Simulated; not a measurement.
# Property card for SbI$_{3}$

SbI3:
```yaml
crystal:
  lattice:
    - [3.64134, 2.10233, 6.62706]
    - [-3.64134, 2.10233, 6.62706]
    - [0.00000, -4.20466, 6.62706]
  atoms:
    - { symbol: Sb, position: [0.16686, 0.16686, 0.16686] }
    - { symbol: Sb, position: [0.83314, 0.83314, 0.83314] }
    - { symbol: I, position: [0.41455, 0.07613, 0.74400] }
    - { symbol: I, position: [0.58545, 0.92387, 0.25600] }
    - { symbol: I, position: [0.07613, 0.74400, 0.41455] }
    - { symbol: I, position: [0.92387, 0.25600, 0.58545] }
    - { symbol: I, position: [0.74400, 0.41455, 0.07613] }
    - { symbol: I, position: [0.25600, 0.58545, 0.92387] }
```

Space group R-3 (No. 148); conventional cell a = 7.283 Å, b = 7.283 Å, c = 19.881 Å, α = 90.00°, β = 90.00°, γ = 120.00°.

Method: DFT-LDA with PAW potentials. The cell and atoms are relaxed at this level. Other levels are named where they apply.

### Cell and energy

* **Volume per atom**: 38.05 Å³
* **Density**: 5.48 g/cm³
* **Formation energy from the elements (no fitted shifts)**: -0.31 eV/atom

### Electronic structure

* **Band gap**: 1.87 eV (smallest direct gap 1.87 eV)
* **Valence-band maximum**: off the standard path, at k = (0.365, 0.323, 0.271) in fractions of the reciprocal vectors
* **Conduction-band minimum**: on the Γ–T line, 61 % of the way from Γ (2 equivalent valleys)
* **Electron effective mass**: 0.32, 0.32, 1.2 mₑ (principal values)
* **Electron effective mass with spin–orbit coupling**: 0.55, 0.55, 0.61 mₑ (principal values)
* **Hole effective mass**: 0.60, 1.1, 5.6 mₑ (principal values)
* **Hole effective mass with spin–orbit coupling**: 0.84, 3.0, 3.0 mₑ (principal values)
* **HSE06 gap on the LDA cell**: 2.51 eV
* **Gap with spin–orbit coupling**: 1.47 eV

### Mechanics

- Bulk modulus (Birch–Murnaghan fit): 14.9 GPa
- Pressure derivative B′: 9.3

### Charges

- Bader charges: Sb +0.93, I -0.31 e

Measured values beside these (the calculation is for a static lattice, so differences also hold thermal and zero-point effects unless the basis says static lattice):

```tsv
quantity	measured	LDA	basis and source
gap (eV)	2.10	1.87 (1.47 with spin–orbit coupling); HSE06 2.51	indirect; room temperature; as given in Yi-Teng Huang, Seán R Kavanagh, David O Scanlon et al., Nanotechnology (2020), arXiv:2008.08959
ΔH_f (eV/atom)	-0.26	-0.31	room temperature; 298 K; as given in Amanda Wang, Ryan Kingsbury, Matthew McDermott et al., Scientific Reports (2021), doi:10.1038/s41598-021-94550-5
```

The first step of the workflow began from a Materials Project structure, measured or hypothetical; the Crystallography Open Database files this formula in space group No. 148, but the cells were not matched. Whether it is the stable phase at ambient conditions was not checked. The cell was relaxed with LDA under the symmetry of its start; its stability against distortions is not shown here. A crystal of weakly bound layers computed without a dispersion correction: the cell and the soft elastic constants depend strongly on that. The references are the lowest solids computed at this level, not always the standard phases. Scalar-relativistic: spin–orbit coupling is off unless named, which matters more the heavier the elements.

Potentials: the later of the program's two PAW sets.
